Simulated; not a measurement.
# SiCF (doublet): PBE, r2SCAN, PBE0, B3LYP, r2SCANh over vertical spin and charge gaps and displaced geometries, cc-pVDZ, part 2 of 3

Gaussian basis; cc-pVDZ, all electrons in the functionals. Earlier steps stand in the parts before.

### Step 13. r2SCAN, displaced geometry v2

The input, in.yaml:

```yaml
crystal:
  periodic: [false, false, false]
  atoms:
    - {symbol: C, position_ang: [0.084376, 0.005225, 1.677798]}
    - {symbol: Si, position_ang: [-0.080498, 0.013599, -0.040809]}
    - {symbol: F, position_ang: [-0.003878, -0.018825, -1.636989]}
basis:
  gaussian: {orbitals: cc-pVDZ}
magnetization: {spin_polarized: true, initial_magnetization: 1}
hamiltonian: {xc: {name: r2SCAN}}
```

On the command line:

```sh
$ dft run in.yaml --threads 1 --pin off --events-out ev --progress --plain --max-ram 2393MiB
```

Standard output, cut to the lines that bear on the results:

```text
Functional definition: r2SCAN
  name "r2SCAN"
  cite "Furness, Kaplan, Ning, Perdew & Sun, J. Phys. Chem. Lett. 11, 8208 (2020) doi:10.1021/acs.jpclett.0c02405"
  cite "Furness, Kaplan, Ning, Perdew & Sun, J. Phys. Chem. Lett. 11, 9248 (2020) doi:10.1021/acs.jpclett.0c03077"
  parent r2scan
[...]
554 factors; their error is unknown
[...]
mean field -11623.61864319 eV, -427.1601063656 hartree, gradient 1.4e-6 eV, S^2 0.759991; 7 other end points of the search recorded, 0 dependent functions left out
reference -11623.61865121 eV, -427.1601066602 hartree; 15, 14 occupied and 31, 32 virtual orbitals, 554 factors
Total energy: -11623.61865121 eV, -427.1601066602 hartree
```

It took 17 s on 1 thread of Arm Neoverse V2, shared host.

From the report: ⟨S²⟩ of the determinant 0.760 (pure doublet: 0.75).

From charge 0, doublet: -0.023 eV.

### Step 14. PBE0, charge 0, doublet

The input, in.yaml:

```yaml
crystal:
  periodic: [false, false, false]
  atoms:
    - {symbol: C, position_ang: [0.000000, 0.000000, 1.682800]}
    - {symbol: Si, position_ang: [0.000000, 0.000000, -0.047400]}
    - {symbol: F, position_ang: [0.000000, 0.000000, -1.635400]}
basis:
  gaussian: {orbitals: cc-pVDZ}
magnetization: {spin_polarized: true, initial_magnetization: 1}
hamiltonian: {xc: {name: PBE0}}
output: {orbitals: {seedname: orbitals}}
```

Same command.

Standard output, cut to the lines that bear on the results:

```text
Functional definition: PBE0
  name "PBE0"
  cite "Adamo & Barone, J. Chem. Phys. 110, 6158 (1999) doi:10.1063/1.478522"
  cite "Perdew, Burke & Ernzerhof, Phys. Rev. Lett. 77, 3865 (1996) doi:10.1103/PhysRevLett.77.3865"
  parent pbe
[...]
447 factors; integrals over basis functions are off by at most 8.7e-4 eV
[...]
mean field -11618.66428067 eV, -426.9780369012 hartree, gradient 4.5e-6 eV, S^2 0.754872; 3 other end points of the search recorded, 0 dependent functions left out
reference -11618.66429892 eV, -426.9780375719 hartree; 15, 14 occupied and 31, 32 virtual orbitals, 447 factors
Total energy: -11618.66429892 eV, -426.9780375719 hartree
```

Run time: 2 s. Hardware: 1 thread of Arm Neoverse V2, shared host.

From the report: ⟨S²⟩ of the determinant 0.755 (pure doublet: 0.75).

### Step 15. PBE0, charge 0, quartet

in.yaml, as its differences from that of step 14:

```diff
@@ -8,3 +8,3 @@
   gaussian: {orbitals: cc-pVDZ}
-magnetization: {spin_polarized: true, initial_magnetization: 1}
+magnetization: {spin_polarized: true, initial_magnetization: 3}
 hamiltonian: {xc: {name: PBE0}}
```

Launched as before.

Standard output, cut to the lines that bear on the results:

```text
Functional definition: PBE0
  name "PBE0"
  cite "Adamo & Barone, J. Chem. Phys. 110, 6158 (1999) doi:10.1063/1.478522"
  cite "Perdew, Burke & Ernzerhof, Phys. Rev. Lett. 77, 3865 (1996) doi:10.1103/PhysRevLett.77.3865"
  parent pbe
[...]
447 factors; integrals over basis functions are off by at most 8.7e-4 eV
[...]
mean field -11617.56510773 eV, -426.9376430408 hartree, gradient 3.1e-5 eV, S^2 3.753033; 1 other end points of the search recorded, 0 dependent functions left out
reference -11617.56512554 eV, -426.9376436950 hartree; 16, 13 occupied and 30, 33 virtual orbitals, 447 factors
Total energy: -11617.56512554 eV, -426.9376436950 hartree
```

Wall time 1.2 s (1 thread of Arm Neoverse V2, shared host).

From the report: ⟨S²⟩ of the determinant 3.753 (pure quartet: 3.75).

From charge 0, doublet: +1.099 eV.

Orbitals, density, ELF and potential are computed afterwards from the orbital file.

Frontier orbitals at PBE0/cc-pVDZ (alpha spin), with the share of their density that lies nearest to each atom:

| orbital | energy (eV) | lies on |
| --- | --- | --- |
| HOMO-1 | -8.39 | C1 66 %; Si2 31 % |
| HOMO | -5.48 | Si2 46 %; C1 39 %; F3 15 % |
| LUMO | -1.74 | Si2 55 %; C1 32 %; F3 13 % |

ELF in a plane through or near 3 of the atoms.

Values, 10 rows by 14 columns:
```
0.00 0.00 0.00 0.00 0.00 0.01 0.05 0.05 0.02 0.00 0.00 0.00 0.00 0.00
0.00 0.00 0.00 0.00 0.00 0.04 0.53 0.43 0.11 0.06 0.07 0.04 0.00 0.00
0.00 0.00 0.00 0.02 0.05 0.06 0.60 0.65 0.23 0.20 0.35 0.32 0.05 0.00
0.00 0.00 0.04 0.36 0.57 0.37 0.50 0.60 0.50 0.58 0.79 0.83 0.41 0.01
0.00 0.00 0.17 0.72 0.78 0.79 0.16 0.43 0.65 0.38 0.79 0.97 0.73 0.07
0.00 0.00 0.20 0.77 0.28 0.81 0.48 0.71 0.62 0.42 0.38 0.98 0.77 0.09
0.00 0.00 0.11 0.57 0.79 0.63 0.19 0.18 0.63 0.67 0.88 0.93 0.60 0.04
0.00 0.00 0.01 0.14 0.25 0.16 0.57 0.71 0.35 0.37 0.61 0.62 0.19 0.00
0.00 0.00 0.00 0.01 0.02 0.04 0.60 0.60 0.19 0.14 0.23 0.19 0.02 0.00
0.00 0.00 0.00 0.00 0.00 0.03 0.25 0.20 0.06 0.02 0.01 0.00 0.00 0.00
```
The map spans 8.6 Å across and 5.2 Å up, centred on the molecule. Atoms in the plane (x, y in Å): C1 (1.7, 0.0), Si2 (0.0, 0.0), F3 (-1.6, 0.0).

On the surface of density 0.002 e/bohr³ the electrostatic potential runs from -1.28 V near C1 to 1.34 V near Si2.

The spin density lies nearest to C1 58 %; Si2 36 %.

### Step 16. PBE0, charge 1, singlet

in.yaml, as its differences from that of step 15:

```diff
@@ -8,3 +8,4 @@
   gaussian: {orbitals: cc-pVDZ}
-magnetization: {spin_polarized: true, initial_magnetization: 3}
+total_charge: 1
+magnetization: {spin_polarized: true, initial_magnetization: 0}
 hamiltonian: {xc: {name: PBE0}}
```

The command is unchanged.

Standard output, cut to the lines that bear on the results:

```text
Functional definition: PBE0
  name "PBE0"
  cite "Adamo & Barone, J. Chem. Phys. 110, 6158 (1999) doi:10.1063/1.478522"
  cite "Perdew, Burke & Ernzerhof, Phys. Rev. Lett. 77, 3865 (1996) doi:10.1103/PhysRevLett.77.3865"
  parent pbe
[...]
447 factors; integrals over basis functions are off by at most 8.7e-4 eV
[...]
mean field -11609.26687126 eV, -426.6326884752 hartree, gradient 2.4e-5 eV, S^2 1.004824; 7 other end points of the search recorded, 0 dependent functions left out
reference -11609.26689195 eV, -426.6326892355 hartree; 14, 14 occupied and 32, 32 virtual orbitals, 447 factors
Total energy: -11609.26689195 eV, -426.6326892355 hartree
```

Wall time 4.5 s (1 thread of Arm Neoverse V2, shared host).

From the report: ⟨S²⟩ of the determinant 1.005 (pure singlet: 0.00). The determinant is far from a pure spin state, so its energy mixes those of several spin states (harmless only where they are near-degenerate, as at dissociation).

From charge 0, doublet: +9.397 eV.

The fields below are evaluated on a grid from the run's orbitals.

Frontier orbitals at PBE0/cc-pVDZ (alpha spin), with the share of their density that lies nearest to each atom:

| orbital | energy (eV) | lies on |
| --- | --- | --- |
| HOMO | -15.69 | C1 68 %; Si2 30 % |
| LUMO | -11.82 | C1 52 %; Si2 44 % |

ELF in a plane through or near 3 of the atoms.

Ten even steps from ' ' (0.00) to '@' (0.94):
```
                                                        
                                                        
                          ......                        
                        ..------..  ....::....          
                        ..--++==::..::::----::..        
            ..::::::::..::++****++--==++****++--        
          ..--++**++==----==**####****%%%%%%##++..      
          ::++##%%%%##==..  ..++####%%%%@@@@@@##::      
        ..==##%%%%%%%%::..**==..####==--%%@@@@%%==..    
        ..==##%%----%%..==%%##--**++::**--@@@@@@==..    
        ..==##%%::::%%..++%%##--**++==%%--@@@@@@==..    
        ..==##%%%%%%%%::..**++::####--::%%@@@@%%==..    
          ::++##%%%%##==....::++######%%@@@@@@##::      
          ..--++**++==----==**####****%%%%%%##++..      
            ..::::::::..::++****++--==++****++--        
                        ..--++==::..::::----::          
                        ..------........::....          
                          ......                        
                                                        
                                                        
```
The map spans 8.6 Å across and 5.2 Å up, centred on the molecule. Atoms in the plane (x, y in Å): C1 (1.7, 0.0), Si2 (0.0, 0.0), F3 (-1.6, 0.0).

On the surface of density 0.002 e/bohr³ the electrostatic potential runs from 4.31 V near F3 to 8.97 V near Si2.

The spin density lies nearest to C1 68 % (both signs); Si2 30 % (both signs).

### Step 17. PBE0, charge 1, triplet

in.yaml, as its differences from that of step 16:

```diff
@@ -9,3 +9,3 @@
 total_charge: 1
-magnetization: {spin_polarized: true, initial_magnetization: 0}
+magnetization: {spin_polarized: true, initial_magnetization: 2}
 hamiltonian: {xc: {name: PBE0}}
```

The command is unchanged.

Standard output, cut to the lines that bear on the results:

```text
Functional definition: PBE0
  name "PBE0"
  cite "Adamo & Barone, J. Chem. Phys. 110, 6158 (1999) doi:10.1063/1.478522"
  cite "Perdew, Burke & Ernzerhof, Phys. Rev. Lett. 77, 3865 (1996) doi:10.1103/PhysRevLett.77.3865"
  parent pbe
[...]
447 factors; integrals over basis functions are off by at most 8.7e-4 eV
[...]
mean field -11609.59565854 eV, -426.6447711848 hartree, gradient 4.3e-5 eV, S^2 2.008185; 0 other end points of the search recorded, 0 dependent functions left out
reference -11609.59567993 eV, -426.6447719708 hartree; 15, 13 occupied and 31, 33 virtual orbitals, 447 factors
Total energy: -11609.59567993 eV, -426.6447719708 hartree
```

Run time: 1.3 s. Hardware: 1 thread of Arm Neoverse V2, shared host.

From the report: ⟨S²⟩ of the determinant 2.008 (pure triplet: 2.00).

From charge 0, doublet: +9.069 eV.

Orbitals, density, ELF and potential are computed afterwards from the orbital file.

Frontier orbitals at PBE0/cc-pVDZ (alpha spin), with the share of their density that lies nearest to each atom:

| orbital | energy (eV) | lies on |
| --- | --- | --- |
| HOMO | -15.95 | C1 68 %; Si2 29 % |
| LUMO | -10.46 | Si2 44 %; C1 42 %; F3 14 % |

ELF in a plane through or near 3 of the atoms.

Ten even steps from ' ' (0.00) to '@' (0.95):
```
                                                        
                                                        
                          ......                        
                        ..------..  ....::....          
                        ..--++==::..::::----::..        
            ..::::::::..::++****++--==++****++--        
          ..--++**++==----==**####**##%%%%%%##++..      
          ::++##%%%%##==..  ..++####%%%%@@@@@@##::      
        ..--##%%%%%%%%::..**==..####==--%%@@@@%%==..    
        ..==##%%----%%..==%%##--**++::++--@@@@@@==..    
        ..==##%%::::%%..++%%##--**++==%%--@@@@@@==..    
        ..==##%%%%%%%%::..**++::####--::%%@@@@%%==..    
          ::++##%%%%##==....::++####%%%%@@@@@@##::      
          ..--++**++==----==**####****%%%%%%##++..      
            ..::::::::..::++****++--==++****++--        
                        ..--++==::..::::----::..        
                        ..------........::....          
                          ......                        
                                                        
                                                        
```
The map spans 8.6 Å across and 5.2 Å up, centred on the molecule. Atoms in the plane (x, y in Å): C1 (1.7, 0.0), Si2 (0.0, 0.0), F3 (-1.6, 0.0).

On the surface of density 0.002 e/bohr³ the electrostatic potential runs from 4.32 V near F3 to 9.02 V near Si2.

The spin density lies nearest to C1 67 %; Si2 31 %.

### Step 18. PBE0, displaced geometry v1

The input, in.yaml:

```yaml
crystal:
  periodic: [false, false, false]
  atoms:
    - {symbol: C, position_ang: [-0.015433, -0.009008, 1.704440]}
    - {symbol: Si, position_ang: [-0.016266, -0.025151, -0.036913]}
    - {symbol: F, position_ang: [0.031698, 0.034159, -1.667527]}
basis:
  gaussian: {orbitals: cc-pVDZ}
magnetization: {spin_polarized: true, initial_magnetization: 1}
hamiltonian: {xc: {name: PBE0}}
output: {forces: true, orbitals: {seedname: orbitals}}
```

Same command.

Standard output:

```text
Functional definition: PBE0
  name "PBE0"
  cite "Adamo & Barone, J. Chem. Phys. 110, 6158 (1999) doi:10.1063/1.478522"
  cite "Perdew, Burke & Ernzerhof, Phys. Rev. Lett. 77, 3865 (1996) doi:10.1103/PhysRevLett.77.3865"
  parent pbe
  parameter a = 0.25
  parameter kappa = 0.804
  parameter beta = 0.06672455060314922
  exchange = (1 - a)*pbe_x(kappa = kappa, mu = beta*pi^2/3) + a*exact_x
  correlation = pbe_c(beta = beta)
447 factors; integrals over basis functions are off by at most 8.5e-4 eV
mean field evaluation 1: about -11613.1003 eV, gradient 3.1e1 eV
mean field evaluation 2: about -11584.3454 eV, gradient 6.1e1 eV
mean field evaluation 4: about -11618.5628 eV, gradient 3.8e0 eV
mean field evaluation 8: about -11618.7129 eV, gradient 2.8e-1 eV
mean field evaluation 16: about -11618.7138 eV, gradient 3.6e-3 eV
mean field evaluation 32: about -11618.7138 eV, gradient 1.1e-5 eV
mean field evaluation 64: about -11618.5274 eV, gradient 1.1e0 eV
mean field -11618.71382648 eV, -426.9798576762 hartree, gradient 8.9e-11 eV, S^2 0.755278; 4 other end points of the search recorded, 0 dependent functions left out
the calculation of the forces begins
reference -11618.71384479 eV, -426.9798583488 hartree; 15, 14 occupied and 31, 32 virtual orbitals, 447 factors
Total energy: -11618.71384479 eV, -426.9798583488 hartree
Atom 0 at    -0.015433    -0.009008     1.704440 Å, force     0.010112     0.016397     0.112147 eV/Å
Atom 1 at    -0.016266    -0.025151    -0.036913 Å, force    -0.027742    -0.041316     0.122049 eV/Å
Atom 2 at     0.031698     0.034159    -1.667527 Å, force     0.017630     0.024919    -0.234196 eV/Å
Dipole moment:    -0.002863    -0.007642    -0.383013 e Å
```

Wall time 8 s (1 thread of Arm Neoverse V2, shared host).

From the report: ⟨S²⟩ of the determinant 0.755 (pure doublet: 0.75).

From charge 0, doublet: -0.050 eV.

### Step 19. PBE0, displaced geometry v2

The input, in.yaml:

```yaml
crystal:
  periodic: [false, false, false]
  atoms:
    - {symbol: C, position_ang: [0.084376, 0.005225, 1.677798]}
    - {symbol: Si, position_ang: [-0.080498, 0.013599, -0.040809]}
    - {symbol: F, position_ang: [-0.003878, -0.018825, -1.636989]}
basis:
  gaussian: {orbitals: cc-pVDZ}
magnetization: {spin_polarized: true, initial_magnetization: 1}
hamiltonian: {xc: {name: PBE0}}
output: {orbitals: {seedname: orbitals}}
```

The command is unchanged.

Standard output, cut to the lines that bear on the results:

```text
Functional definition: PBE0
  name "PBE0"
  cite "Adamo & Barone, J. Chem. Phys. 110, 6158 (1999) doi:10.1063/1.478522"
  cite "Perdew, Burke & Ernzerhof, Phys. Rev. Lett. 77, 3865 (1996) doi:10.1103/PhysRevLett.77.3865"
  parent pbe
[...]
447 factors; integrals over basis functions are off by at most 8.6e-4 eV
[...]
mean field -11618.68622795 eV, -426.9788434488 hartree, gradient 9.0e-6 eV, S^2 0.755978; 4 other end points of the search recorded, 0 dependent functions left out
reference -11618.68624650 eV, -426.9788441306 hartree; 15, 14 occupied and 31, 32 virtual orbitals, 447 factors
Total energy: -11618.68624650 eV, -426.9788441306 hartree
```

It took 3.3 s on 1 thread of Arm Neoverse V2, shared host.

From the report: ⟨S²⟩ of the determinant 0.756 (pure doublet: 0.75).

From charge 0, doublet: -0.022 eV.

### Step 20. B3LYP, charge 0, doublet

The input, in.yaml:

```yaml
crystal:
  periodic: [false, false, false]
  atoms:
    - {symbol: C, position_ang: [0.000000, 0.000000, 1.682800]}
    - {symbol: Si, position_ang: [0.000000, 0.000000, -0.047400]}
    - {symbol: F, position_ang: [0.000000, 0.000000, -1.635400]}
basis:
  gaussian: {orbitals: cc-pVDZ}
magnetization: {spin_polarized: true, initial_magnetization: 1}
hamiltonian: {xc: {name: B3LYP}}
```

Launched as before.

Standard output, cut to the lines that bear on the results:

```text
Functional definition: B3LYP
  name "B3LYP"
  cite "Stephens, Devlin, Chabalowski & Frisch, J. Phys. Chem. 98, 11623 (1994) doi:10.1021/j100096a001"
  cite "Becke, Phys. Rev. A 38, 3098 (1988) doi:10.1103/PhysRevA.38.3098"
  cite "Lee, Yang & Parr, Phys. Rev. B 37, 785 (1988) doi:10.1103/PhysRevB.37.785"
  cite "Vosko, Wilk & Nusair, Can. J. Phys. 58, 1200 (1980) doi:10.1139/p80-159"
[...]
447 factors; integrals over basis functions are off by at most 8.7e-4 eV
[...]
mean field -11626.42405448 eV, -427.2632033289 hartree, gradient 5.4e-6 eV, S^2 0.754030; 3 other end points of the search recorded, 0 dependent functions left out
reference -11626.42422470 eV, -427.2632095842 hartree; 15, 14 occupied and 31, 32 virtual orbitals, 447 factors
Total energy: -11626.42422470 eV, -427.2632095842 hartree
```

Wall time 1.7 s (1 thread of Arm Neoverse V2, shared host).

From the report: ⟨S²⟩ of the determinant 0.754 (pure doublet: 0.75).

(Continued in part 3 of 3.)
